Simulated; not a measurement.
With LDA in a plane-wave PAW code, SbSI in the orthorhombic phase (Pnma; Sb on 4c, S on 4c, I on 4c) relaxes to a = 8.293 Å, b = 4.014 Å, c = 9.937 Å. S has 3 nearest neighbours from 2.49 Å (trigonal pyramidal); I has 2 nearest neighbours from 3.09 Å (bent). Its formation energy from the elements is -0.35 eV/atom, with no fitted shifts.

It is gapped at this level: 1.41 eV (indirect). The screened hybrid HSE06 puts the gap at 2.14 eV. Electrons at the band edge weigh 0.17, 0.25, 0.85 mₑ (principal values). The hole mass is 0.24, 0.48, 4.6 mₑ (principal values).

An equation-of-state fit gives a bulk modulus of 23.7 GPa. The elastic constants imply a Debye temperature near 175 K. Bader charges are Sb +1.08, S -0.73, I -0.35 e.

Measured, for comparison: gap (eV) 1.88 [indirect; temperature not stated; as given in Keith T. Butler, Jarvist M. Frost, Aron Walsh, Energy & Environmental Science (2014), arXiv:1412.6929] against 1.41 (no spin–orbit coupling); HSE06 2.14. The calculation is for a static lattice.

The workflow started from a Materials Project entry (that database holds measured and hypothetical structures alike); the Crystallography Open Database files this formula in space group No. 62, but the cells were not matched. Its standing as an ambient phase is unchecked. The cell was relaxed with LDA under the symmetry of its start; its stability against distortions is not shown here. A crystal of weakly bound chains computed without a dispersion correction: the cell and the soft elastic constants depend strongly on that. The references are the lowest solids computed at this level, not always the standard phases. Spin–orbit coupling is left out wherever it is not named.

Potentials: the later of the program's two PAW sets.
